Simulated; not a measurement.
# The magnesium atom (singlet): density functionals in cc-pVTZ, part 2 of 2

Gaussian basis; cc-pVTZ, all electrons in the functionals, frozen cores in the correlation of double hybrids and RPA.

### 16 HSE06 (restricted)

The input, in.yaml:

```yaml
crystal:
  periodic: [false, false, false]
  atoms:
    - {symbol: Mg, position_ang: [0.000000, 0.000000, 0.000000]}
basis:
  gaussian: {orbitals: cc-pVTZ}
hamiltonian: {xc: {name: HSE06}}
```

The run is started by

```bash
> dft run in.yaml --threads 1 --pin off --events-out ev --progress --plain --max-ram 2393MiB
```

Log:

```text
Functional definition: HSE06
  name "HSE06"
  cite "Heyd, Scuseria & Ernzerhof, J. Chem. Phys. 118, 8207 (2003) doi:10.1063/1.1564060"
  cite "Krukau, Vydrov, Izmaylov & Scuseria, J. Chem. Phys. 125, 224106 (2006) doi:10.1063/1.2404663"
  cite "Heyd & Scuseria, J. Chem. Phys. 120, 7274 (2004) doi:10.1063/1.1668634"
  cite "Ernzerhof & Perdew, J. Chem. Phys. 109, 3313 (1998) doi:10.1063/1.476928"
  cite "Perdew, Burke & Ernzerhof, Phys. Rev. Lett. 77, 3865 (1996) doi:10.1103/PhysRevLett.77.3865"
  parent pbe
  parameter a = 0.25
  parameter omega = 0.11/bohr
  # The whole range is PBE's own exchange, as in plane waves. The composition of these papers is wPBEh.
  exchange = pbe_x - a*pbe_x_sr(omega) + a*exact_x_sr(omega)
  correlation = pbe_c
288 factors; their error is unknown
19 factors; integrals over basis functions are off by at most 1.2e-4 eV
mean field evaluation 1: about -5441.1361 eV, gradient 1.0e0 eV
mean field evaluation 2: about -5441.1374 eV, gradient 3.1e-1 eV
mean field evaluation 4: about -5441.2240 eV, gradient 1.2e-1 eV
mean field evaluation 8: about -5441.2240 eV, gradient 7.7e-5 eV
mean field -5441.22399844 eV, -199.9612937486 hartree, gradient 7.7e-5 eV, S^2 0.000000; 0 other end points of the search recorded, 0 dependent functions left out
reference -5441.22402554 eV, -199.9612947446 hartree; 6, 6 occupied and 28, 28 virtual orbitals, 288 factors
Total energy: -5441.22402554 eV, -199.9612947446 hartree
```

Wall time 0.6 s (1 thread of Intel Xeon Platinum 8259CL at 2.50GHz, shared host).

### 17 B2PLYP (restricted)

in.yaml: that of step 16 with these lines changed.

```diff
@@ -6,2 +6,3 @@
   gaussian: {orbitals: cc-pVTZ}
-hamiltonian: {xc: {name: HSE06}}
+hamiltonian: {xc: {name: B2PLYP}}
+correlation: {electrons: outside_noble_gas}
```

Launched as before.

Log:

```text
Functional definition: B2PLYP
  name "B2PLYP"
  cite "Grimme, J. Chem. Phys. 124, 034108 (2006) doi:10.1063/1.2148954"
  cite "Becke, Phys. Rev. A 38, 3098 (1988) doi:10.1103/PhysRevA.38.3098"
  cite "Lee, Yang & Parr, Phys. Rev. B 37, 785 (1988) doi:10.1103/PhysRevB.37.785"
  parameter a = 0.53
  parameter c = 0.27
  exchange = (1 - a)*b88_x + a*exact_x
  correlation = (1 - c)*lyp_c + c*(mp2_os + mp2_ss)
192 factors; integrals over basis functions are off by at most 8.0e-5 eV
mean field evaluation 1: about -5440.9972 eV, gradient 4.0e-1 eV
mean field evaluation 2: about -5440.9972 eV, gradient 4.0e-1 eV
mean field evaluation 4: about -5440.9977 eV, gradient 5.3e-3 eV
mean field evaluation 8: about -5440.9977 eV, gradient 1.1e-5 eV
mean field -5440.99769247 eV, -199.9529771575 hartree, gradient 1.5e-7 eV, S^2 0.000000; 0 other end points of the search recorded, 0 dependent functions left out
5 core orbitals not correlated: weight in the atoms' cores, before any rotation towards them, 1.000 or more for the frozen orbitals, at most 0.000 for the correlated occupied ones
reference -5440.99778572 eV, -199.9529805843 hartree; 1, 1 occupied and 28, 28 virtual orbitals, 192 factors
second order -0.85953739 eV of doubles, -0.00000000 eV of singles
Total energy: -5441.22986081 eV, -199.9615091867 hartree
```

Wall time 0.72 s (1 thread of Intel Xeon Platinum 8259CL at 2.50GHz, shared host).

### 18 PBE-QIDH (restricted)

in.yaml: that of step 17 with these lines changed.

```diff
@@ -6,3 +6,3 @@
   gaussian: {orbitals: cc-pVTZ}
-hamiltonian: {xc: {name: B2PLYP}}
+hamiltonian: {xc: {name: PBE-QIDH}}
 correlation: {electrons: outside_noble_gas}
```

Same command.

Log:

```text
Functional definition: PBE-QIDH
  name "PBE-QIDH"
  cite "Brémond, Sancho-García, Pérez-Jiménez & Adamo, J. Chem. Phys. 141, 031101 (2014) doi:10.1063/1.4890314"
  cite "Perdew, Burke & Ernzerhof, Phys. Rev. Lett. 77, 3865 (1996) doi:10.1103/PhysRevLett.77.3865"
  parameter a = 3^(-1/3)
  parameter c = 1/3
  exchange = (1 - a)*pbe_x + a*exact_x
  correlation = (1 - c)*pbe_c + c*(mp2_os + mp2_ss)
192 factors; integrals over basis functions are off by at most 8.0e-5 eV
mean field evaluation 1: about -5438.5561 eV, gradient 1.8e-1 eV
mean field evaluation 2: about -5438.5561 eV, gradient 1.8e-1 eV
mean field evaluation 4: about -5438.5564 eV, gradient 8.8e-3 eV
mean field evaluation 8: about -5438.5564 eV, gradient 1.8e-5 eV
mean field -5438.55642812 eV, -199.8632623476 hartree, gradient 4.2e-7 eV, S^2 0.000000; 0 other end points of the search recorded, 0 dependent functions left out
5 core orbitals not correlated: weight in the atoms' cores, before any rotation towards them, 1.000 or more for the frozen orbitals, at most 0.000 for the correlated occupied ones
reference -5438.55643642 eV, -199.8632626526 hartree; 1, 1 occupied and 28, 28 virtual orbitals, 192 factors
second order -0.77157584 eV of doubles, -0.00000000 eV of singles
Total energy: -5438.81362837 eV, -199.8727142824 hartree
```

Wall time 0.6 s (1 thread of Intel Xeon Platinum 8259CL at 2.50GHz, shared host).

### 19 RPA-PBE

The input, in.yaml:

```yaml
crystal:
  periodic: [false, false, false]
  atoms:
    - {symbol: Mg, position_ang: [0.000000, 0.000000, 0.000000]}
basis:
  gaussian: {orbitals: cc-pVTZ}
hamiltonian: {xc: {name: PBE}}
correlation: {method: rpa, electrons: outside_noble_gas}
```

The command is unchanged.

Log:

```text
Functional definition: PBE
  name "PBE"
  cite "Perdew, Burke & Ernzerhof, Phys. Rev. Lett. 77, 3865 (1996) doi:10.1103/PhysRevLett.77.3865"
  parent pbe
  parameter kappa = 0.804
  parameter beta = 0.06672455060314922
  exchange = pbe_x(kappa = kappa, mu = beta*pi^2/3)
  correlation = pbe_c(beta = beta)
192 factors; integrals over basis functions are off by at most 8.0e-5 eV
mean field evaluation 1: about -5440.8763 eV, gradient 2.1e0 eV
mean field evaluation 2: about -5440.8763 eV, gradient 2.1e0 eV
mean field evaluation 4: about -5440.8825 eV, gradient 3.1e-2 eV
mean field evaluation 8: about -5440.8825 eV, gradient 2.8e-6 eV
mean field -5440.88246097 eV, -199.9487424779 hartree, gradient 2.7e-6 eV, S^2 0.000000; 0 other end points of the search recorded, 0 dependent functions left out
5 core orbitals not correlated: weight in the atoms' cores, before any rotation towards them, 1.000 or more for the frozen orbitals, at most 0.000 for the correlated occupied ones
reference -5431.64180038 eV, -199.6091544648 hartree; 1, 1 occupied and 28, 28 virtual orbitals, 192 factors
Total energy: -5433.45446336 eV, -199.6757686006 hartree
```

It took 0.48 s on 1 thread of Intel Xeon Platinum 8259CL at 2.50GHz, shared host.

### 20 Side by side

```csv
functional,energy (eV),⟨S²⟩,time
SPW92,-5418.4636,0.000,0.3 s
PBE,-5440.8825,0.000,0.48 s
BLYP,-5444.5712,0.000,0.45 s
revPBE,-5443.0851,0.000,0.36 s
r2SCAN,-5443.3541,0.000,0.82 s
B97M-V,-5443.0201,0.000,1 s
PBE0,-5441.3712,0.000,0.39 s
B3LYP,-5444.9353,0.000,0.42 s
r2SCANh,-5443.3133,0.000,0.82 s
r2SCAN0,-5443.2538,0.000,0.75 s
BHLYP,-5444.3885,0.000,0.48 s
CAM-B3LYP,-5444.3076,0.000,0.51 s
wB97X-V,-5443.1963,0.000,1.4 s
wB97M-V,-5444.0701,0.000,1.5 s
HSE06,-5441.2240,0.000,0.6 s
B2PLYP,-5441.2299,0.000,0.72 s
PBE-QIDH,-5438.8136,0.000,0.6 s
RPA-PBE,-5433.4545,0.000,0.48 s
```

Orbital levels of the runs that wrote orbitals: PBE HOMO -4.70, LUMO -1.33 eV; PBE0 HOMO -5.43, LUMO -0.79 eV; wB97M-V HOMO -7.16, LUMO 0.53 eV.

### 21 Summary of results

What follows sums up all 2 parts.

| quantity | value |
| --- | --- |
| spread of total energies | 26.5 eV |
| quickest, slowest | SPW92 0.3 s, wB97M-V 1.5 s |

What this shows: Total energies of different functionals can't be ranked; only differences within one functional count. These atomic energies are the zero for atomisation energies at the same level.
